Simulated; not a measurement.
# CH5 (doublet): correlated methods under varied settings at distance C1–H5 along a hydrogen transfer = 1.090 Å

Aim: run CH5 (doublet) at one geometry under a spread of methods and options, and see what each costs and gives.

The runs use an electronic-structure code, Gaussian basis; the settings change from run to run.

7 further runs of the same task are left out: 1 for a mislabelled method, 5 that didn't finish, 1 set aside as unsound or not needed.

### 1 The geometry

The geometry derives from fragments relaxed apart (PBE0/def2-TZVP) and kept rigid, so it is no stationary point. A hydrogen atom is moved between rigid fragments.

6 atoms, charge 0, spin multiplicity 2.

Atoms are counted from 1 here; the program's logs count them from 0.

Bond lengths: C1–H2 1.090 Å, C1–H3 1.090 Å, C1–H4 1.090 Å, C1–H5 1.090 Å. Angles: H2–C1–H3 109.5°, H2–C1–H4 109.5°, H2–C1–H5 109.5°, H3–C1–H4 109.5°, H3–C1–H5 109.5°, H4–C1–H5 109.5°.

### 2 BCCD(T) on UHF/6-31G

in.yaml

```yaml
crystal:
  periodic: [false, false, false]
  atoms:
    - {symbol: C, position_ang: [-0.137680, 0.000000, 0.000000]}
    - {symbol: H, position_ang: [-0.500885, 1.027301, 0.000000]}
    - {symbol: H, position_ang: [-0.500885, -0.513650, 0.889668]}
    - {symbol: H, position_ang: [-0.500885, -0.513650, -0.889669]}
    - {symbol: H, position_ang: [0.951937, 0.000000, 0.000000]}
    - {symbol: H, position_ang: [2.191320, 0.000000, 0.000000]}
basis:
  gaussian: {orbitals: 6-31G}
magnetization: {spin_polarized: true, initial_magnetization: 1}
correlation: {method: bccd_t, electrons: valence}
output: {forces: true}
```

Run with:

```bash
dft run in.yaml --threads 1 --pin off --events-out ev --progress --plain --max-ram 2393MiB
```

The program printed:

```text
Functional definition: HF
  name "HF"
  cite "Fock, Z. Phys. 61, 126 (1930) doi:10.1007/BF01340294"
  parent pbe
  exchange = exact_x
  correlation = 0
287 factors; integrals over basis functions are off by at most 3.7e-4 eV
mean field evaluation 1: about -1105.1614 eV, gradient 1.2e1 eV
mean field evaluation 2: about -1105.1573 eV, gradient 1.2e1 eV
mean field evaluation 4: about -1106.2894 eV, gradient 1.8e0 eV
mean field evaluation 8: about -1106.3350 eV, gradient 4.7e-3 eV
mean field evaluation 16: about -1106.3402 eV, gradient 4.4e-2 eV
mean field -1106.33503795 eV, -40.6570627438 hartree, gradient 3.6e-6 eV, S^2 0.756321; 1 other end points of the search recorded, 0 dependent functions left out
1 core orbitals not correlated: weight in the atoms' cores, before any rotation towards them, 1.000 or more for the frozen orbitals, at most 0.000 for the correlated occupied ones
reference -1106.33503795 eV, -40.6570627438 hartree; 5, 4 occupied and 13, 14 virtual orbitals, 287 factors
second order -2.73167788 eV of doubles, -0.00000000 eV of singles
cycle   1  -3.10158620 eV  change   -3.7e-1 eV  update   4.2e-2
cycle   2  -3.25525566 eV  change   -1.5e-1 eV  update   1.6e-2
cycle   3  -3.26993429 eV  change   -1.5e-2 eV  update   4.8e-3
cycle   4  -3.27085194 eV  change   -9.2e-4 eV  update   2.1e-3
cycle   5  -3.27059572 eV  change    2.6e-4 eV  update   8.9e-4
cycle   6  -3.27061724 eV  change   -2.2e-5 eV  update   2.6e-4
cycle   7  -3.27061645 eV  change    7.9e-7 eV  update   6.9e-5
cycle   8  -3.27061813 eV  change   -1.7e-6 eV  update   2.2e-5
cycle   9  -3.27061902 eV  change   -8.9e-7 eV  update   7.9e-6
cycle  10  -3.27062004 eV  change   -1.0e-6 eV  update   2.3e-6
perturbative correction -0.04879042 eV, -0.0017930147 hartree
the calculation of the forces begins
Total energy: -1109.65444841 eV, -40.7790488282 hartree
Atom 0 at    -0.137680     0.000000     0.000000 Å, force    -1.087691     0.000017     0.000000 eV/Å
Atom 1 at    -0.500885     1.027301     0.000000 Å, force    -0.084309     0.404603    -0.000000 eV/Å
Atom 2 at    -0.500885    -0.513650     0.889668 Å, force    -0.084315    -0.202310     0.350408 eV/Å
Atom 3 at    -0.500885    -0.513650    -0.889669 Å, force    -0.084315    -0.202310    -0.350408 eV/Å
Atom 4 at     0.951937     0.000000     0.000000 Å, force     0.093731    -0.000000    -0.000000 eV/Å
Atom 5 at     2.191320     0.000000     0.000000 Å, force     1.246900     0.000000     0.000000 eV/Å
Dipole moment:    -0.081432    -0.000000    -0.000000 e Å
```

It took 0.78 s on 1 thread of Intel Xeon Platinum 8259CL at 2.50GHz, shared host.

From the report: ⟨S²⟩ of the determinant 0.756 (pure doublet: 0.75); correlation -3.3194 eV; largest double amplitude 0.04.

### 3 CCSD on ROHF/6-31G

in.yaml, as its differences from that of step 2:

```diff
@@ -10,5 +10,5 @@
 basis:
-  gaussian: {orbitals: 6-31G}
-magnetization: {spin_polarized: true, initial_magnetization: 1}
-correlation: {method: bccd_t, electrons: valence}
-output: {forces: true}
+  gaussian: {orbitals: 6-31G, fitting: {mean_field: def2-universal-jkfit}}
+magnetization: {spin_polarized: false, initial_magnetization: 1}
+correlation: {method: ccsd, electrons: outside_noble_gas}
+scf: {lower_state_search: off}
```

The command is unchanged.

The program printed:

```text
Functional definition: HF
  name "HF"
  cite "Fock, Z. Phys. 61, 126 (1930) doi:10.1007/BF01340294"
  parent pbe
  exchange = exact_x
  correlation = 0
these checks for a lower state are left out or cut short: stability, starts, cluster_reference, orbital_swaps, neighbouring_geometries, increment
165 factors; integrals over basis functions are off by at most 9.8e-2 eV
mean field evaluation 1: about -1105.1612 eV, gradient 1.6e1 eV
mean field evaluation 2: about -1106.0873 eV, gradient 5.3e0 eV
mean field evaluation 4: about -1106.2820 eV, gradient 3.1e-1 eV
mean field evaluation 8: about -1106.2831 eV, gradient 2.6e-6 eV
mean field -1106.28309725 eV, -40.6551539582 hartree, gradient 2.6e-6 eV, S^2 0.750000; 0 other end points of the search recorded, 0 dependent functions left out
1 core orbitals not correlated: weight in the atoms' cores, before any rotation towards them, 1.000 or more for the frozen orbitals, at most 0.000 for the correlated occupied ones
reference -1106.28309725 eV, -40.6551539582 hartree; 5, 4 occupied and 13, 14 virtual orbitals, 165 factors
second order -2.74827707 eV of doubles, -0.02687955 eV of singles
cycle   1  -3.14615793 eV  change   -3.7e-1 eV  update   4.3e-2
cycle   2  -3.30919309 eV  change   -1.6e-1 eV  update   1.7e-2
cycle   3  -3.32401759 eV  change   -1.5e-2 eV  update   5.6e-3
cycle   4  -3.32405410 eV  change   -3.7e-5 eV  update   2.2e-3
cycle   5  -3.32396586 eV  change    8.8e-5 eV  update   7.0e-4
cycle   6  -3.32394338 eV  change    2.2e-5 eV  update   1.7e-4
cycle   7  -3.32395094 eV  change   -7.6e-6 eV  update   4.7e-5
cycle   8  -3.32395156 eV  change   -6.2e-7 eV  update   1.9e-5
cycle   9  -3.32395423 eV  change   -2.7e-6 eV  update   8.6e-6
Total energy: -1109.60705148 eV, -40.7773070232 hartree
Checks for a lower state left out: stability, starts, cluster_reference, orbital_swaps, neighbouring_geometries, increment
```

It took 0.27 s on 1 thread of Intel Xeon Platinum 8259CL at 2.50GHz, shared host.

From the report: correlation -3.3240 eV; T1 0.014; largest double amplitude 0.04.

### 4 BCCD(T) on UHF/6-31G

in.yaml, as its differences from that of step 3:

```diff
@@ -10,5 +10,5 @@
 basis:
-  gaussian: {orbitals: 6-31G, fitting: {mean_field: def2-universal-jkfit}}
-magnetization: {spin_polarized: false, initial_magnetization: 1}
-correlation: {method: ccsd, electrons: outside_noble_gas}
-scf: {lower_state_search: off}
+  gaussian: {orbitals: 6-31G}
+magnetization: {spin_polarized: true, initial_magnetization: 1}
+correlation: {method: bccd_t, electrons: outside_noble_gas}
+output: {forces: true}
```

Same command.

The program printed:

```text
Functional definition: HF
  name "HF"
  cite "Fock, Z. Phys. 61, 126 (1930) doi:10.1007/BF01340294"
  parent pbe
  exchange = exact_x
  correlation = 0
287 factors; integrals over basis functions are off by at most 3.7e-4 eV
mean field evaluation 1: about -1105.1614 eV, gradient 1.2e1 eV
mean field evaluation 2: about -1105.1573 eV, gradient 1.2e1 eV
mean field evaluation 4: about -1106.2894 eV, gradient 1.8e0 eV
mean field evaluation 8: about -1106.3350 eV, gradient 4.7e-3 eV
mean field evaluation 16: about -1106.3402 eV, gradient 4.4e-2 eV
mean field -1106.33503795 eV, -40.6570627438 hartree, gradient 3.6e-6 eV, S^2 0.756321; 1 other end points of the search recorded, 0 dependent functions left out
1 core orbitals not correlated: weight in the atoms' cores, before any rotation towards them, 1.000 or more for the frozen orbitals, at most 0.000 for the correlated occupied ones
reference -1106.33503795 eV, -40.6570627438 hartree; 5, 4 occupied and 13, 14 virtual orbitals, 287 factors
second order -2.73167788 eV of doubles, -0.00000000 eV of singles
cycle   1  -3.10158620 eV  change   -3.7e-1 eV  update   4.2e-2
cycle   2  -3.25525566 eV  change   -1.5e-1 eV  update   1.6e-2
cycle   3  -3.26993429 eV  change   -1.5e-2 eV  update   4.8e-3
cycle   4  -3.27085194 eV  change   -9.2e-4 eV  update   2.1e-3
cycle   5  -3.27059572 eV  change    2.6e-4 eV  update   8.9e-4
cycle   6  -3.27061724 eV  change   -2.2e-5 eV  update   2.6e-4
cycle   7  -3.27061645 eV  change    7.9e-7 eV  update   6.9e-5
cycle   8  -3.27061813 eV  change   -1.7e-6 eV  update   2.2e-5
cycle   9  -3.27061902 eV  change   -8.9e-7 eV  update   7.9e-6
cycle  10  -3.27062004 eV  change   -1.0e-6 eV  update   2.3e-6
perturbative correction -0.04879042 eV, -0.0017930147 hartree
the calculation of the forces begins
Total energy: -1109.65444841 eV, -40.7790488282 hartree
Atom 0 at    -0.137680     0.000000     0.000000 Å, force    -1.087691     0.000017     0.000000 eV/Å
Atom 1 at    -0.500885     1.027301     0.000000 Å, force    -0.084309     0.404603    -0.000000 eV/Å
Atom 2 at    -0.500885    -0.513650     0.889668 Å, force    -0.084315    -0.202310     0.350408 eV/Å
Atom 3 at    -0.500885    -0.513650    -0.889669 Å, force    -0.084315    -0.202310    -0.350408 eV/Å
Atom 4 at     0.951937     0.000000     0.000000 Å, force     0.093731    -0.000000    -0.000000 eV/Å
Atom 5 at     2.191320     0.000000     0.000000 Å, force     1.246900     0.000000     0.000000 eV/Å
Dipole moment:    -0.081432    -0.000000    -0.000000 e Å
```

Wall time 0.78 s (1 thread of Intel Xeon Platinum 8259CL at 2.50GHz, shared host).

From the report: ⟨S²⟩ of the determinant 0.756 (pure doublet: 0.75); correlation -3.3194 eV; largest double amplitude 0.04.

### 5 All runs side by side

Where basis and cores are those of an earlier FCI/6-31G run (-1109.6636 eV), and the state is the same kind, the miss against it is given.

```tsv
level	correlated	functions	energy (eV)	from FCI (meV)	time
BCCD(T) on UHF/6-31G	valence	19	-1109.6544	9.2	0.78 s
CCSD on ROHF/6-31G	outside noble gas	19	-1109.6071	56.6	0.27 s
BCCD(T) on UHF/6-31G	outside noble gas	19	-1109.6544	9.2	0.78 s
```

### 6 What came out

| quantity | value |
| --- | --- |
| runs | 3 |
| quickest | CCSD on ROHF/6-31G, 0.27 s |
| slowest | BCCD(T) on UHF/6-31G, 0.78 s |

In words: Total energies in different bases, with other cores or another treatment of relativity can't be set against each other. BCCD(T) on UHF/6-31G took 3 times as long as CCSD on ROHF/6-31G; the jobs differ in more than the method. Among the correlated runs with a miss given, it spans +9 to +57 meV.
